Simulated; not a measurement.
# LiB+ (doublet): correlated methods under varied settings at distance B1–Li2 = 5.303 Å

Aim: run LiB+ (doublet) at one geometry under a spread of methods and options, and see what each costs and gives.

Program: an electronic-structure code, Gaussian basis. Level of theory: the settings change from run to run. These are calculated values, not measurements.

37 further runs of the same task are left out: 13 for a known fault of the program, 22 that didn't finish, 2 set aside as unsound or not needed. Runs told in other sessions of the task aren't counted.

## 1. The geometry

The geometry derives from a PBE0/def2-TZVP stationary point (not a proven minimum). One bond is set to the value named and the two fragments are kept rigid.

2 atoms, charge 1, spin multiplicity 2.

Atoms are counted from 1 here; the program's logs count them from 0.

No contacts short enough for the rule that draws bonds.

## 2. MP2 on ROHF/pcseg-2

in.yaml reads:

```yaml
crystal:
  periodic: [false, false, false]
  atoms:
    - {symbol: B, position_ang: [0.000000, 0.000000, 0.000000]}
    - {symbol: Li, position_ang: [0.000000, 0.000000, 5.303000]}
basis:
  gaussian: {orbitals: pcseg-2}
total_charge: 1
magnetization: {spin_polarized: false, initial_magnetization: 1}
correlation: {method: mp2, electrons: all}
```

Run with:

```sh
$ dft run in.yaml --threads 1 --pin off --events-out ev --progress --plain --max-ram 2393MiB
```

Output:

```text
Functional definition: HF
  name "HF"
  cite "Fock, Z. Phys. 61, 126 (1930) doi:10.1007/BF01340294"
  parent pbe
  exchange = exact_x
  correlation = 0
336 factors; integrals over basis functions are off by at most 1.2e-3 eV
mean field evaluation 1: about -864.1320 eV, gradient 6.1e0 eV
mean field evaluation 2: about -864.1348 eV, gradient 6.1e0 eV
mean field evaluation 4: about -864.2528 eV, gradient 3.7e0 eV
mean field evaluation 8: about -864.3478 eV, gradient 4.2e-1 eV
mean field evaluation 16: about -864.3494 eV, gradient 2.4e-6 eV
mean field evaluation 32: about -864.2417 eV, gradient 1.4e-1 eV
mean field evaluation 64: about -864.2454 eV, gradient 9.1e-2 eV
mean field -864.34937661 eV, -31.7642537134 hartree, gradient 2.6e-6 eV, S^2 0.750000; 7 other end points of the search recorded, 0 dependent functions left out
mean field evaluation 96: about -863.0181 eV, gradient 6.1e0 eV
mean field evaluation 128: about -864.3283 eV, gradient 2.1e-1 eV
reference -864.34937661 eV, -31.7642537134 hartree; 4, 3 occupied and 41, 42 virtual orbitals, 336 factors
second order -1.50707492 eV of doubles, -0.05984522 eV of singles
Total energy: -865.91629675 eV, -31.8218369664 hartree
```

Wall time 0.66 s (1 thread of Arm Neoverse N1, shared host).

## 3. CCSDT(Q)/B on ROHF/STO-3G

in.yaml reads:

```yaml
crystal:
  periodic: [false, false, false]
  atoms:
    - {symbol: B, position_ang: [0.000000, 0.000000, 0.000000]}
    - {symbol: Li, position_ang: [0.000000, 0.000000, 5.303000]}
basis:
  gaussian: {orbitals: STO-3G}
total_charge: 1
magnetization: {spin_polarized: false, initial_magnetization: 1}
correlation: {method: ccsdt_q_b, electrons: outside_noble_gas}
scf: {lower_state_search: off}
output: {forces: true}
```

The command is unchanged.

Output:

```text
Functional definition: HF
  name "HF"
  cite "Fock, Z. Phys. 61, 126 (1930) doi:10.1007/BF01340294"
  parent pbe
  exchange = exact_x
  correlation = 0
these checks for a lower state are left out or cut short: starts, cluster_reference, orbital_swaps, neighbouring_geometries, increment
137 factors; integrals over basis functions are off by at most 5.7e-8 eV
mean field evaluation 1: about -850.9982 eV, gradient 9.4e-1 eV
mean field evaluation 2: about -850.9997 eV, gradient 9.5e-1 eV
mean field evaluation 4: about -851.2812 eV, gradient 7.4e-1 eV
mean field evaluation 8: about -850.9021 eV, gradient 1.4e0 eV
mean field -851.41624348 eV, -31.2889698372 hartree, gradient 1.7e-6 eV, S^2 0.750000; 0 other end points of the search recorded, 0 dependent functions left out
2 core orbitals not correlated: weight in the atoms' cores, before any rotation towards them, 1.000 or more for the frozen orbitals, at most 0.000 for the correlated occupied ones
reference -851.41624348 eV, -31.2889698372 hartree; 2, 1 occupied and 6, 7 virtual orbitals, 137 factors
second order -0.53800296 eV of doubles, -0.00056982 eV of singles
cycle   1  -0.82387797 eV  change   -2.9e-1 eV  update   7.2e-2
cycle   2  -1.03447808 eV  change   -2.1e-1 eV  update   4.8e-2
cycle   3  -1.12532810 eV  change   -9.1e-2 eV  update   4.3e-2
cycle   4  -1.14007059 eV  change   -1.5e-2 eV  update   3.3e-2
cycle   5  -1.17569224 eV  change   -3.6e-2 eV  update   3.1e-2
cycle   6  -1.21870372 eV  change   -4.3e-2 eV  update   1.9e-2
cycle   7  -1.25719676 eV  change   -3.8e-2 eV  update   1.7e-2
cycle   8  -1.24347513 eV  change    1.4e-2 eV  update   1.0e-2
cycle   9  -1.23444641 eV  change    9.0e-3 eV  update   2.8e-3
cycle  10  -1.23522773 eV  change   -7.8e-4 eV  update   1.2e-3
cycle  11  -1.23422076 eV  change    1.0e-3 eV  update   1.2e-3
cycle  12  -1.23333493 eV  change    8.9e-4 eV  update   4.6e-4
cycle  13  -1.23349253 eV  change   -1.6e-4 eV  update   2.4e-4
cycle  14  -1.23357006 eV  change   -7.8e-5 eV  update   8.7e-5
cycle  15  -1.23361975 eV  change   -5.0e-5 eV  update   7.9e-5
cycle  16  -1.23362455 eV  change   -4.8e-6 eV  update   3.5e-5
cycle  17  -1.23362940 eV  change   -4.9e-6 eV  update   1.7e-5
cycle  18  -1.23363302 eV  change   -3.6e-6 eV  update   6.1e-6
cycle  19  -1.23363301 eV  change    8.8e-9 eV  update   3.5e-6
cycle  20  -1.23363123 eV  change    1.8e-6 eV  update   1.0e-6
cycle  21  -1.23363198 eV  change   -7.6e-7 eV  update   7.7e-7
cycle  22  -1.23363249 eV  change   -5.0e-7 eV  update   6.1e-7
cycle  23  -1.23363265 eV  change   -1.6e-7 eV  update   1.8e-7
cycle  24  -1.23363283 eV  change   -1.8e-7 eV  update   2.0e-7
cycle  25  -1.23363281 eV  change    1.8e-8 eV  update   5.8e-8
perturbative correction 0.00000000 eV, 0.0000000000 hartree
WARN: these amplitudes may be one of several solutions (largest doubles amplitude 0.18, level shift 0.06 eV)
the calculation of the forces begins
mean field evaluation 16: about -851.4139 eV, gradient 4.2e-2 eV
Total energy: -852.64987629 eV, -31.3343050068 hartree
Atom 0 at     0.000000     0.000000     0.000000 Å, force     0.000000     0.000000     0.290221 eV/Å
Atom 1 at     0.000000     0.000000     5.303000 Å, force    -0.000000     0.000000    -0.290221 eV/Å
Dipole moment:     0.000000    -0.000000     0.587835 e Å
Checks for a lower state left out: starts, cluster_reference, orbital_swaps, neighbouring_geometries, increment
```

Run time: 1.6 s. Hardware: 1 thread of Arm Neoverse N1, shared host.

From the report: correlation -1.2336 eV; T1 0.249; largest double amplitude 0.18. The report flags that the cluster equations may have other roots.

## 4. HF (UHF)/def2-SVPD

in.yaml reads:

```yaml
crystal:
  periodic: [false, false, false]
  atoms:
    - {symbol: B, position_ang: [0.000000, 0.000000, 0.000000]}
    - {symbol: Li, position_ang: [0.000000, 0.000000, 5.303000]}
basis:
  gaussian: {orbitals: def2-SVPD}
total_charge: 1
magnetization: {spin_polarized: true, initial_magnetization: 1}
hamiltonian: {xc: hf}
output: {forces: true, orbitals: {seedname: orbitals}}
```

Same command.

Output:

```text
Functional definition: HF
  name "HF"
  cite "Fock, Z. Phys. 61, 126 (1930) doi:10.1007/BF01340294"
  parent pbe
  exchange = exact_x
  correlation = 0
366 factors; integrals over basis functions are off by at most 2.7e-4 eV
mean field evaluation 1: about -863.3704 eV, gradient 4.9e0 eV
mean field evaluation 2: about -863.3803 eV, gradient 4.8e0 eV
mean field evaluation 4: about -863.6438 eV, gradient 3.6e-1 eV
mean field evaluation 8: about -863.6470 eV, gradient 2.4e-3 eV
mean field evaluation 16: about -862.5781 eV, gradient 1.0e1 eV
mean field evaluation 32: about -854.6623 eV, gradient 1.5e1 eV
mean field evaluation 64: about -863.5333 eV, gradient 1.2e-5 eV
mean field -863.64695378 eV, -31.7384401504 hartree, gradient 3.6e-6 eV, S^2 0.759403; 4 other end points of the search recorded, 0 dependent functions left out
the calculation of the forces begins
reference -863.64695378 eV, -31.7384401504 hartree; 4, 3 occupied and 28, 29 virtual orbitals, 366 factors
Total energy: -863.64695378 eV, -31.7384401504 hartree
Atom 0 at     0.000000     0.000000     0.000000 Å, force     0.000000    -0.000000     0.078313 eV/Å
Atom 1 at     0.000000     0.000000     5.303000 Å, force     0.000000     0.000000    -0.078313 eV/Å
Dipole moment:    -0.000000     0.000000     3.155715 e Å
```

Run time: 0.39 s. Hardware: 1 thread of Arm Neoverse N1, shared host.

From the report: ⟨S²⟩ of the determinant 0.759 (pure doublet: 0.75).

## 5. HF (UHF)/def2-SVPD

in.yaml: that of step 4 with these lines changed.

```diff
@@ -10,2 +10,4 @@
 hamiltonian: {xc: hf}
+accuracy: high
+scf: {lower_state_search: off}
 output: {forces: true, orbitals: {seedname: orbitals}}
```

The command is unchanged.

Output:

```text
Functional definition: HF
  name "HF"
  cite "Fock, Z. Phys. 61, 126 (1930) doi:10.1007/BF01340294"
  parent pbe
  exchange = exact_x
  correlation = 0
these checks for a lower state are left out or cut short: stability, starts, cluster_reference, orbital_swaps, neighbouring_geometries, increment
666 factors; integrals over basis functions are off by at most 3.2e-9 eV
mean field evaluation 1: about -863.3708 eV, gradient 4.9e0 eV
mean field evaluation 2: about -863.3803 eV, gradient 4.8e0 eV
mean field evaluation 4: about -863.6438 eV, gradient 3.6e-1 eV
mean field evaluation 8: about -863.6470 eV, gradient 2.3e-3 eV
mean field -863.64696068 eV, -31.7384404042 hartree, gradient 6.9e-8 eV, S^2 0.759403; 0 other end points of the search recorded, 0 dependent functions left out
the calculation of the forces begins
reference -863.64696068 eV, -31.7384404042 hartree; 4, 3 occupied and 28, 29 virtual orbitals, 666 factors
Total energy: -863.64696068 eV, -31.7384404042 hartree
Atom 0 at     0.000000     0.000000     0.000000 Å, force    -0.000000     0.000000     0.078312 eV/Å
Atom 1 at     0.000000     0.000000     5.303000 Å, force     0.000000     0.000000    -0.078312 eV/Å
Dipole moment:    -0.000000     0.000000     3.155717 e Å
Checks for a lower state left out: stability, starts, cluster_reference, orbital_swaps, neighbouring_geometries, increment
```

Wall time 0.45 s (1 thread of Arm Neoverse N1, shared host).

From the report: ⟨S²⟩ of the determinant 0.759 (pure doublet: 0.75).

## 6. CCSDT(Q) on ROHF/6-31++G**

in.yaml reads:

```yaml
crystal:
  periodic: [false, false, false]
  atoms:
    - {symbol: B, position_ang: [0.000000, 0.000000, 0.000000]}
    - {symbol: Li, position_ang: [0.000000, 0.000000, 5.303000]}
basis:
  gaussian: {orbitals: "6-31++G**", fitting: {mean_field: def2-universal-jkfit}}
total_charge: 1
magnetization: {spin_polarized: false, initial_magnetization: 1}
correlation: {method: ccsdt_q, electrons: outside_noble_gas}
```

The command is unchanged.

Output:

```text
Functional definition: HF
  name "HF"
  cite "Fock, Z. Phys. 61, 126 (1930) doi:10.1007/BF01340294"
  parent pbe
  exchange = exact_x
  correlation = 0
126 factors; integrals over basis functions are off by at most 5.4e-1 eV
mean field evaluation 1: about -864.0799 eV, gradient 6.7e0 eV
mean field evaluation 2: about -861.2025 eV, gradient 8.2e0 eV
mean field evaluation 4: about -864.2590 eV, gradient 2.5e0 eV
mean field evaluation 8: about -861.0567 eV, gradient 9.5e0 eV
mean field evaluation 16: about -864.0334 eV, gradient 2.1e0 eV
mean field evaluation 32: about -864.2010 eV, gradient 8.8e-7 eV
mean field evaluation 64: about -864.2010 eV, gradient 9.2e-3 eV
mean field evaluation 96: about -864.2010 eV, gradient 8.8e-7 eV
mean field evaluation 128: about -861.8016 eV, gradient 8.7e-4 eV
mean field -864.31742547 eV, -31.7630795308 hartree, gradient 7.9e-7 eV, S^2 0.750000; 9 other end points of the search recorded, 0 dependent functions left out
mean field evaluation 160: about -864.3590 eV, gradient 1.1e0 eV
determinant -864.31742547 eV, -31.7630795308 hartree, with singles and doubles -865.96815945 eV, -31.8237428856 hartree
determinant -864.20096997 eV, -31.7587998699 hartree, with singles and doubles -865.85535581 eV, -31.8195974281 hartree
determinant -861.80163065 eV, -31.6706257761 hartree, with singles and doubles -863.48694705 eV, -31.7325600116 hartree
determinant -864.31742547 eV, -31.7630795308 hartree, with singles and doubles -865.93229737 eV, -31.8224249783 hartree
determinant -864.20096997 eV, -31.7587998699 hartree, with singles and doubles -865.81883484 eV, -31.8182553073 hartree
2 core orbitals not correlated: weight in the atoms' cores, before any rotation towards them, 1.000 or more for the frozen orbitals, at most 0.000 for the correlated occupied ones
reference -864.31742547 eV, -31.7630795308 hartree; 2, 1 occupied and 34, 35 virtual orbitals, 126 factors
second order -1.02323998 eV of doubles, -0.04664447 eV of singles
cycle   1  -1.38626696 eV  change   -3.2e-1 eV  update   6.0e-2
cycle   2  -1.63080080 eV  change   -2.4e-1 eV  update   3.1e-2
cycle   3  -1.64421620 eV  change   -1.3e-2 eV  update   6.3e-3
cycle   4  -1.64650883 eV  change   -2.3e-3 eV  update   2.5e-3
cycle   5  -1.64728597 eV  change   -7.8e-4 eV  update   1.5e-3
cycle   6  -1.64665584 eV  change    6.3e-4 eV  update   6.7e-4
cycle   7  -1.64658636 eV  change    6.9e-5 eV  update   3.6e-4
cycle   8  -1.64689824 eV  change   -3.1e-4 eV  update   1.4e-4
cycle   9  -1.64694069 eV  change   -4.2e-5 eV  update   6.5e-5
cycle  10  -1.64686253 eV  change    7.8e-5 eV  update   3.5e-5
cycle  11  -1.64686542 eV  change   -2.9e-6 eV  update   3.0e-5
cycle  12  -1.64686311 eV  change    2.3e-6 eV  update   2.3e-5
cycle  13  -1.64686470 eV  change   -1.6e-6 eV  update   1.2e-5
cycle  14  -1.64686767 eV  change   -3.0e-6 eV  update   3.3e-6
cycle  15  -1.64686781 eV  change   -1.4e-7 eV  update   1.0e-6
cycle  16  -1.64686767 eV  change    1.4e-7 eV  update   8.9e-7
cycle  17  -1.64686767 eV  change   4.0e-10 eV  update   9.8e-7
cycle  18  -1.64686763 eV  change    4.3e-8 eV  update   6.2e-7
cycle  19  -1.64686764 eV  change   -1.1e-8 eV  update   5.9e-8
perturbative correction 0.00000000 eV, 0.0000000000 hartree
Total energy: -865.96429311 eV, -31.8236008003 hartree
```

Run time: 3.6 s. Hardware: 1 thread of Arm Neoverse N1, shared host.

From the report: correlation -1.6469 eV; T1 0.020; largest double amplitude 0.08.

## 7. BCCD on ROHF/def2-mTZVP

in.yaml reads:

```yaml
crystal:
  periodic: [false, false, false]
  atoms:
    - {symbol: B, position_ang: [0.000000, 0.000000, 0.000000]}
    - {symbol: Li, position_ang: [0.000000, 0.000000, 5.303000]}
basis:
  gaussian: {orbitals: def2-mTZVP}
total_charge: 1
magnetization: {spin_polarized: false, initial_magnetization: 1}
correlation: {method: bccd, electrons: outside_noble_gas}
output: {forces: true}
```

Same command.

Output:

```text
Functional definition: HF
  name "HF"
  cite "Fock, Z. Phys. 61, 126 (1930) doi:10.1007/BF01340294"
  parent pbe
  exchange = exact_x
  correlation = 0
274 factors; integrals over basis functions are off by at most 4.6e-4 eV
mean field evaluation 1: about -864.2518 eV, gradient 6.1e0 eV
mean field evaluation 2: about -864.2520 eV, gradient 6.1e0 eV
mean field evaluation 4: about -864.3687 eV, gradient 3.8e0 eV
mean field evaluation 8: about -861.4684 eV, gradient 8.5e0 eV
mean field evaluation 16: about -864.4666 eV, gradient 4.4e-5 eV
mean field evaluation 32: about -864.4666 eV, gradient 2.3e-5 eV
mean field evaluation 64: about -864.4644 eV, gradient 2.1e-1 eV
mean field evaluation 96: about -864.3508 eV, gradient 6.5e-4 eV
mean field evaluation 128: about -861.8153 eV, gradient 9.7e-3 eV
mean field evaluation 160: about -864.3508 eV, gradient 5.4e-3 eV
mean field -864.46664944 eV, -31.7685634105 hartree, gradient 2.0e-6 eV, S^2 0.750000; 9 other end points of the search recorded, 0 dependent functions left out
mean field evaluation 192: about -864.5226 eV, gradient 5.8e-2 eV
mean field evaluation 224: about -864.4279 eV, gradient 7.9e-3 eV
determinant -864.46664944 eV, -31.7685634105 hartree, with singles and doubles -866.06674516 eV, -31.8273658436 hartree
determinant -864.35075431 eV, -31.7643043428 hartree, with singles and doubles -865.95557889 eV, -31.8232805585 hartree
determinant -861.81531698 eV, -31.6711287397 hartree, with singles and doubles -863.49240194 eV, -31.7327604750 hartree
determinant -864.46664944 eV, -31.7685634105 hartree, with singles and doubles -866.03301007 eV, -31.8261261018 hartree
determinant -864.35075431 eV, -31.7643043428 hartree, with singles and doubles -865.92118113 eV, -31.8220164639 hartree
2 core orbitals not correlated: weight in the atoms' cores, before any rotation towards them, 1.000 or more for the frozen orbitals, at most 0.000 for the correlated occupied ones
reference -864.46664944 eV, -31.7685634105 hartree; 2, 1 occupied and 23, 24 virtual orbitals, 274 factors
second order -0.99791830 eV of doubles, -0.03997385 eV of singles
cycle   1  -1.56759364 eV  change   -1.2e-3 eV  update   1.4e-3
cycle   2  -1.56685514 eV  change    7.4e-4 eV  update   3.0e-4
cycle   3  -1.56656526 eV  change    2.9e-4 eV  update   1.1e-4
cycle   4  -1.56653147 eV  change    3.4e-5 eV  update   3.5e-5
cycle   5  -1.56653476 eV  change   -3.3e-6 eV  update   1.3e-5
cycle   6  -1.56653855 eV  change   -3.8e-6 eV  update   6.2e-6
cycle   7  -1.56654173 eV  change   -3.2e-6 eV  update   2.9e-6
cycle   8  -1.56654334 eV  change   -1.6e-6 eV  update   1.2e-6
cycle   9  -1.56654414 eV  change   -8.1e-7 eV  update   5.7e-7
cycle  10  -1.56654410 eV  change    3.7e-8 eV  update   2.3e-7
cycle  11  -1.56654413 eV  change   -2.6e-8 eV  update   1.0e-7
cycle  12  -1.56654412 eV  change    8.7e-9 eV  update   3.9e-8
the calculation of the forces begins
Total energy: -866.03319357 eV, -31.8261328452 hartree
Atom 0 at     0.000000     0.000000     0.000000 Å, force    -0.000000    -0.000000     0.071467 eV/Å
Atom 1 at     0.000000     0.000000     5.303000 Å, force     0.000000     0.000000    -0.071467 eV/Å
Dipole moment:    -0.000000     0.000000     3.184139 e Å
```

Run time: 1.5 s. Hardware: 1 thread of Arm Neoverse N1, shared host.

From the report: correlation -1.5665 eV; largest double amplitude 0.11.

## 8. BCCD on ROHF/cc-pVTZ

in.yaml: that of step 7 with these lines changed.

```diff
@@ -6,3 +6,3 @@
 basis:
-  gaussian: {orbitals: def2-mTZVP}
+  gaussian: {orbitals: cc-pVTZ}
 total_charge: 1
@@ -10,2 +10,3 @@
 correlation: {method: bccd, electrons: outside_noble_gas}
+scf: {lower_state_search: off}
 output: {forces: true}
```

The command is unchanged.

Output:

```text
Functional definition: HF
  name "HF"
  cite "Fock, Z. Phys. 61, 126 (1930) doi:10.1007/BF01340294"
  parent pbe
  exchange = exact_x
  correlation = 0
these checks for a lower state are left out or cut short: starts, cluster_reference, orbital_swaps, neighbouring_geometries, increment
339 factors; integrals over basis functions are off by at most 6.3e-4 eV
mean field evaluation 1: about -864.2657 eV, gradient 6.1e0 eV
mean field evaluation 2: about -864.2664 eV, gradient 6.1e0 eV
mean field evaluation 4: about -864.3776 eV, gradient 3.8e0 eV
mean field evaluation 8: about -864.4686 eV, gradient 4.2e-1 eV
mean field evaluation 16: about -864.4706 eV, gradient 2.2e-6 eV
mean field -864.47056477 eV, -31.7687072961 hartree, gradient 5.6e-6 eV, S^2 0.750000; 0 other end points of the search recorded, 0 dependent functions left out
2 core orbitals not correlated: weight in the atoms' cores, before any rotation towards them, 1.000 or more for the frozen orbitals, at most 0.000 for the correlated occupied ones
reference -864.47056477 eV, -31.7687072961 hartree; 2, 1 occupied and 56, 57 virtual orbitals, 339 factors
second order -1.23913158 eV of doubles, -0.06439753 eV of singles
cycle   1  -1.63318185 eV  change   -3.3e-1 eV  update   5.9e-2
cycle   2  -1.83572152 eV  change   -2.0e-1 eV  update   2.9e-2
cycle   3  -1.85556469 eV  change   -2.0e-2 eV  update   6.9e-3
cycle   4  -1.85771417 eV  change   -2.1e-3 eV  update   2.0e-3
cycle   5  -1.85818219 eV  change   -4.7e-4 eV  update   1.1e-3
cycle   6  -1.85776604 eV  change    4.2e-4 eV  update   5.2e-4
cycle   7  -1.85769956 eV  change    6.6e-5 eV  update   3.1e-4
cycle   8  -1.85786491 eV  change   -1.7e-4 eV  update   1.1e-4
cycle   9  -1.85788111 eV  change   -1.6e-5 eV  update   4.2e-5
cycle  10  -1.85784839 eV  change    3.3e-5 eV  update   1.6e-5
cycle  11  -1.85785009 eV  change   -1.7e-6 eV  update   7.5e-6
cycle  12  -1.85784966 eV  change    4.3e-7 eV  update   3.5e-6
cycle  13  -1.85785369 eV  change   -4.0e-6 eV  update   1.5e-6
cycle  14  -1.85785473 eV  change   -1.0e-6 eV  update   4.9e-7
cycle  15  -1.85785468 eV  change    4.9e-8 eV  update   1.8e-7
cycle  16  -1.85785473 eV  change   -5.1e-8 eV  update   8.8e-8
cycle  17  -1.85785466 eV  change    6.5e-8 eV  update   4.4e-8
the calculation of the forces begins
Total energy: -866.32841943 eV, -31.8369821956 hartree
Atom 0 at     0.000000     0.000000     0.000000 Å, force     0.000000     0.000000     0.078340 eV/Å
Atom 1 at     0.000000     0.000000     5.303000 Å, force    -0.000000    -0.000000    -0.078340 eV/Å
Dipole moment:     0.000000     0.000000     3.165565 e Å
Checks for a lower state left out: starts, cluster_reference, orbital_swaps, neighbouring_geometries, increment
```

Run time: 6 s. Hardware: 1 thread of Arm Neoverse N1, shared host.

From the report: correlation -1.8579 eV; largest double amplitude 0.09.

(Continued in part 2 of 2.)
